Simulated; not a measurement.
**BSi₂ (quartet): from a generated start to a stationary point**

Where does this start of BSi₂ (quartet) end when it is relaxed?

Program: an electronic-structure code, Gaussian basis. Level of theory: UKS PBE0/def2-TZVP. These are calculated values, not measurements.

**1. The system as given**

3 atoms, charge 0, spin multiplicity 4.

Atoms are counted from 1 here; the program's logs count them from 0.

Bond lengths: Si1–B2 1.838 Å, B2–Si3 1.838 Å. Angles: Si1–B2–Si3 164.9°.

The start was built by rule and, where that kept it together, relaxed with GFN2-xTB. Sticks and bond lists go by distance. 

**2. The run**

Contents of in.yaml:

```yaml
crystal:
  periodic: [false, false, false]
  atoms:
    - {symbol: Si, position_ang: [-1.822396, -0.078244, -0.001203]}
    - {symbol: B, position_ang: [0.000145, 0.160507, 0.001342]}
    - {symbol: Si, position_ang: [1.822251, -0.082263, -0.000139]}
basis:
  gaussian: {orbitals: def2-TZVP}
magnetization: {spin_polarized: true, initial_magnetization: 3}
hamiltonian: {xc: pbe0}
relax: {f_tol: 0.004, max_steps: 80}
```

On the command line:

```console
$ dft run in.yaml --threads 1 --pin off --events-out ev --progress --plain --max-ram 2176MiB
```

Standard output (excerpt; [...] marks lines left out):

```text
Functional definition: PBE0
  name "PBE0"
  cite "Adamo & Barone, J. Chem. Phys. 110, 6158 (1999) doi:10.1063/1.478522"
  cite "Perdew, Burke & Ernzerhof, Phys. Rev. Lett. 77, 3865 (1996) doi:10.1103/PhysRevLett.77.3865"
  parent pbe
[...]
705 factors; their error is unknown
[...]
mean field -16418.02085224 eV, -603.3511377858 hartree, gradient 4.1e-6 eV, S^2 3.766131; 11 other end points of the search recorded, 0 dependent functions left out
[...]
reference -16418.02087703 eV, -603.3511386967 hartree; 18, 15 occupied and 87, 90 virtual orbitals, 705 factors
relax step   1: F+E_penalty+E_count = -16418.02085224 eV  Δ(F+E_penalty+E_count) = +0.000e0 eV  max|allowed force component| = 2.421e0 eV/Å  Δτ_max = 0.0000 Å  (479 SCF iters, accepted)
[...]
relax step   4: F+E_penalty+E_count = -16418.29843004 eV  Δ(F+E_penalty+E_count) = -7.172e-3 eV  max|allowed force component| = 9.418e-3 eV/Å  Δτ_max = 0.0969 Å  (71 SCF iters, accepted)
[...]
relax step   5: F+E_penalty+E_count = -16418.29851192 eV  Δ(F+E_penalty+E_count) = -8.188e-5 eV  max|allowed force component| = 2.407e-3 eV/Å  Δτ_max = 0.0105 Å  (191 SCF iters, accepted)
705 factors; their error is unknown
[...]
mean field -16418.29851224 eV, -603.3613416025 hartree, gradient 1.5e-10 eV, S^2 3.766032; 10 other end points of the search recorded, 0 dependent functions left out
[...]
reference -16418.29853780 eV, -603.3613425417 hartree; 18, 15 occupied and 87, 90 virtual orbitals, 705 factors
WARN: the results are in doubt because the forces break the atoms' symmetry
Total energy: -16418.29853780 eV, -603.3613425417 hartree
Atom 0 at    -1.954467     0.001594    -0.000575 Å, force     0.002406     0.000682    -0.000315 eV/Å
Atom 1 at     0.000001     0.001121     0.000009 Å, force    -0.000002    -0.001369     0.000631 eV/Å
Atom 2 at     1.954466    -0.002715     0.000566 Å, force    -0.002404     0.000687    -0.000316 eV/Å
Dipole moment:     0.000000     0.000268     0.000105 e Å
In doubt: the forces break the atoms' symmetry
```

Run time: 4.9 min. Hardware: 1 thread of Arm Neoverse N1, shared host; peak memory 0.29 GiB.

Relaxation path:

```
step  energy from step 1 (eV)  largest force component (eV/Å)
   1                   0.0000                          2.4210
   2                  -0.2163                          0.9485
   3                  -0.2704                          0.0828
   4                  -0.2776                          0.0094
   5                  -0.2777                          0.0024
```

Close pairs (by a distance rule), those that changed most:

```
  bond  before (Å)  after (Å)  change (Å)
Si1–B2       1.838      1.954      +0.116
B2–Si3       1.838      1.954      +0.116
```

Mulliken charges at the end point, from the report:

```
atom  value (e)
 Si1       0.00
  B2       0.01
 Si3       0.00
```

At the end: Bond lengths: Si1–B2 1.954 Å, B2–Si3 1.954 Å. Angles: Si1–B2–Si3 179.9°.

**3. Summary of results**

| quantity | value |
| --- | --- |
| steps | 5 |
| energy gained | 0.278 eV |
| shift from the start (rms) | 0.156 Å |
| total energy | -16418.2985 eV |
| dipole moment | 0.00 D |
| ⟨S²⟩ | 3.766 |

**Reading.** The bonds of the start are those of the end. Si1–B2 went from 1.838 to 1.954 Å. No vibrations were run, so this is a stationary point, not a proven minimum, and this spin need not be the ground state's.
